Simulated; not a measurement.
In PBEsol in a plane-wave PAW code, LiTaO₃ in the trigonal phase (R3c; Li on 6a, Ta on 6a, O on 18b) relaxes to a = 5.140 Å, c = 13.771 Å. Ta has 6 nearest neighbours from 1.92 Å (octahedral). Its formation energy from the elements is -2724 meV/atom, with no fitted shifts.

The Kohn–Sham gap is 3.79 eV (smallest direct gap 3.82 eV). The screened hybrid HSE06 puts the gap at 5.37 eV. Gap from PBEsol with spin–orbit coupling: 3.67 eV.

The bulk modulus is 121 GPa. The relaxed-ion elastic constants in GPa are C11 = 231, C12 = 51.0, C13 = 82.4, C14 = -9.2, C33 = 271, C44 = 92.4. The elastic constants imply a Debye temperature near 519 K. Perturbation theory gives ε∞ = 5.06 (xx = yy), 5.17 (zz). Born charges are Li +1.12, Ta +7.29, O -2.80 e. Bader charges are Li +0.90, Ta +2.90, O -1.26 e.

Measured, for comparison: gap (eV) 3.93 [experimental column, as cited; temperature not stated; as given in arXiv:1204.4024] against 3.79 (3.67 with spin–orbit coupling); HSE06 5.37; ΔH_f (eV/atom) -2.94 [room temperature; 298 K; as given in Amanda Wang, Ryan Kingsbury, Matthew McDermott et al., Scientific Reports (2021), doi:10.1038/s41598-021-94550-5] against -2.72. The calculation is for a static lattice.

The cell was relaxed with PBEsol under the symmetry of its start. The run is not spin-polarised. The references are the lowest solids computed at this level, not always the standard phases (solids in place of the gases). Scalar-relativistic: spin–orbit coupling is off unless named, which matters more the heavier the elements.

Potentials: the later of the program's two PAW sets.
